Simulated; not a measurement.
Spectroscopic constants of LiCl, closed-shell singlet (the spin of the measured ground state).

Seven points along R, fitted to fifth degree in 1/R; most abundant isotopes. Runs in def2 and cc sets follow the lowest solution found near the PBE0 minimum. The singlet is held restricted.

Correlated levels freeze the inner cores; with def2 sets outer-core shells near the valence are correlated too. CBS: X⁻³ extrapolation of the correlation energy, Hartree–Fock from the larger set.

Codes used: the program. Values without a source in brackets are computed.

Quantity: ω_e, from seven points a level.

Costs are ratios of core time to PBE/def2-TZVPP (roughly 2.3 s), for whole runs (searches for the state included, and forces where a run took them) on one shared machine, so rough; each error counts from the measured 642.95 cm⁻¹ [Irikura, J. Phys. Chem. Ref. Data 36, 389 (2007)].

A star marks coupled-cluster runs past 200 virtual orbitals, where the program's memory plan changes under this machine's limit, so their costs aren't comparable with smaller runs.

```csv
level,basis functions,cost,error (cm⁻¹)
PBE/def2-TZVPP,61,×1,-1
BHLYP/def2-TZVPP,61,×1,18
CAM-B3LYP/def2-TZVPP,61,×1,16
CCSD(T)/def2-TZVPP,61,×2,5
r2SCAN/def2-TZVPP,61,×2,-1
B97M-V/def2-TZVPP,61,×3,9
wB97M-V/def2-TZVPP,61,×4,2
CCSD(T)/aug-cc-pV(T+d)Z,101,×6,-16
CCSD(T)/def2-QZVPP,105,×7,-4
CCSD(T)/aug-cc-pV(Q+d)Z,169,×30,-11
CCSD(T)/aug-cc-pV(5+d)Z,263,×100*,-10
"CCSD(T)/CBS(aug-cc-pV(Q+d)Z, aug-cc-pV(5+d)Z)",-,×200*,-8
```

What the step from CCSD(T)/aug-cc-pV(T+d)Z to CCSD(T)/aug-cc-pV(Q+d)Z costs and buys: 101 to 169 functions, cost ×6 (rough); the error goes from -16 to -11 cm⁻¹.
